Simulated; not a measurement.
In DFT-PBE with PAW potentials, Mo in the bcc (W type) structure (Im-3m) relaxes to a = 3.160 Å.

Electronic character: metallic (no gap). Gap from PBE with spin–orbit coupling: none (metallic).

The bulk modulus is 2600 kbar.

Measured, for comparison: a (Å) 3.141 [static lattice; 0 K; as given in Daniel Mejia-Rodriguez, S. B. Trickey, Physical review. B. (2018), arXiv:1807.09216] against 3.160; B₀ (GPa) 265 [static lattice; 0 K; as given in Vázquez-Parga, Fernández-Martínez, Viñes, J. Chem. Theory Comput. (2023), doi:10.1021/acs.jctc.3c00612] against 260. The calculation is for a static lattice.

Symmetry was held in the PBE relaxation. The run is not spin-polarised. Spin–orbit coupling is left out wherever it is not named.

Potentials: the earlier of the program's two PAW sets.
